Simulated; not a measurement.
CH4FNO, closed shell: a pair in one relaxed arrangement.

Input (in.yaml):

```yaml
crystal:
  periodic: [false, false, false]
  atoms:
    - {symbol: F, position_ang: [-0.107154, 0.325823, -2.882891]}
    - {symbol: H, position_ang: [0.351280, 0.085770, -2.084467]}
    - {symbol: N, position_ang: [-0.004511, -0.149467, 1.509930]}
    - {symbol: C, position_ang: [-0.081555, 0.010061, 0.184845]}
    - {symbol: O, position_ang: [0.831742, -0.232571, -0.584472]}
    - {symbol: H, position_ang: [0.849968, -0.489617, 1.919694]}
    - {symbol: H, position_ang: [-0.784680, 0.064020, 2.104047]}
    - {symbol: H, position_ang: [-1.055191, 0.385981, -0.166686]}
basis:
  gaussian: {orbitals: STO-3G}
hamiltonian: {xc: pbe, dispersion: d4}
```

Command:

```bash
dft run in.yaml --threads 4 --pin off --events-out ev --progress --plain --max-ram 9574MiB
```

The run's output:

```
Functional definition: PBE
  name "PBE"
  cite "Perdew, Burke & Ernzerhof, Phys. Rev. Lett. 77, 3865 (1996) doi:10.1103/PhysRevLett.77.3865"
  parent pbe
  parameter kappa = 0.804
  parameter beta = 0.06672455060314922
  exchange = pbe_x(kappa = kappa, mu = beta*pi^2/3)
  correlation = pbe_c(beta = beta)
334 factors; integrals over basis functions are off by at most 3.5e-5 eV
mean field evaluation 1: about -7243.3398 eV, gradient 2.4e1 eV
mean field evaluation 2: about -7235.0775 eV, gradient 6.3e1 eV
mean field evaluation 4: about -7245.0657 eV, gradient 3.1e0 eV
mean field evaluation 8: about -7245.0225 eV, gradient 2.8e-2 eV
mean field -7245.02248705 eV, -266.2496655463 hartree, gradient 1.3e-5 eV, S^2 0.000000; 0 other end points of the search recorded, 0 dependent functions left out
reference -7245.02250653 eV, -266.2496662624 hartree; 17, 17 occupied and 7, 7 virtual orbitals, 334 factors
Total energy: -7245.10724148 eV, -266.2527802142 hartree
```

The lines “mean field evaluation” count trial sets of orbitals through the whole run, from several starts and some on an approximate energy, so they need not fall steadily or lie above the final value.

The run took about 0.25 s on 4 CPU threads of an Arm Neoverse V1 (shared host).
